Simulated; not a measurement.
## How well does each level of theory give the magnetic moment of hcp Co?

Reference value: 1.57 μB (measured, temperature not stated, spin, per atom, our sources range from 1.52 to 1.58; as tabulated in Fu and Singh (2018), arXiv:1808.09261).

| level (code) | value (μB) | cell (Å³/atom) | difference (μB) |
|---|---|---|---|
| LDA | 1.51 | 10.01 | -0.06 |
| BLYP | 1.61 | 11.08 | +0.04 |
| PBE | 1.62 | 10.86 | +0.05 |
| PBEsol | 1.58 | 10.37 | +0.01 |
| RPBE | 1.64 | 11.08 | +0.07 |
| PBE-D3(BJ) | 1.59 | 10.55 | +0.02 |
| PBE-D4 | 1.59 | 10.57 | +0.02 |
| rVV10 | 1.59 | 11.02 | +0.02 |
| r²SCAN+rVV10 | 1.74 | 10.53 | +0.17 |
| B3LYP (VWN-RPA form) | 1.77 | 11.05 | +0.20 |
| r²SCAN0 | 2.22 | 12.13 | +0.65 |
| Hartree–Fock | 2.41 | 10.63 | +0.84 |

Once the reference is moved by up to 0.10 μB (a margin picked here for doubts on the reference and the settings, and for temperature and zero-point motion) and values within 0.02 μB count as equal, the nearest can be PBEsol (+0.01 μB), PBE-D3(BJ) (+0.02 μB), PBE-D4 (+0.02 μB), rVV10 (+0.02 μB), BLYP (+0.04 μB), PBE (+0.05 μB), LDA (-0.06 μB) or RPBE (+0.07 μB). Of all the levels in the table, Hartree–Fock (+0.84 μB) misses by most. Within 0.4 μB: LDA, BLYP, PBE, PBEsol, RPBE, PBE-D3(BJ), PBE-D4, rVV10, r²SCAN+rVV10, B3LYP (VWN-RPA form).

Computed moments are spin moments: for ferromagnetic elements the cell's total per atom, else within a sphere about the site; measured ones can hold an orbital part. Other magnetic orders were not compared. r²SCAN0: the cell relaxed to a = 2.50 Å and c = 4.48 Å, far more stretched along c than at the other levels (PBE: 2.49 and 4.03 Å), so its large moment belongs to this distorted cell and may be that of a higher state, not of the functional's ground state. Spin-polarised runs: LDA (parallel moments), BLYP (parallel moments), PBE (parallel moments), PBEsol (parallel moments), RPBE (parallel moments), PBE-D3(BJ) (parallel moments), PBE-D4 (parallel moments), rVV10 (parallel moments), r²SCAN+rVV10 (parallel moments), B3LYP (VWN-RPA form) (parallel moments), r²SCAN0 (parallel moments), Hartree–Fock (parallel moments). Hartree–Fock: exact exchange on metals is sensitive to the k mesh and can open a false gap. Hartree–Fock: the PAW data were made under another functional than the one run. Hartree–Fock: the run warned that the count of filled bands differs between k points. Values are at the level's own relaxed cell; BLYP at the measured cell; RPBE at the measured cell; Hartree–Fock at the r²SCAN cell. Cutoffs and k meshes differ between the levels. The program's density-functional and Hartree–Fock values are scalar-relativistic unless marked +SOC, with PAW data made under PBE.

Differences are worked out from the printed values.

The program is a first-principles code.
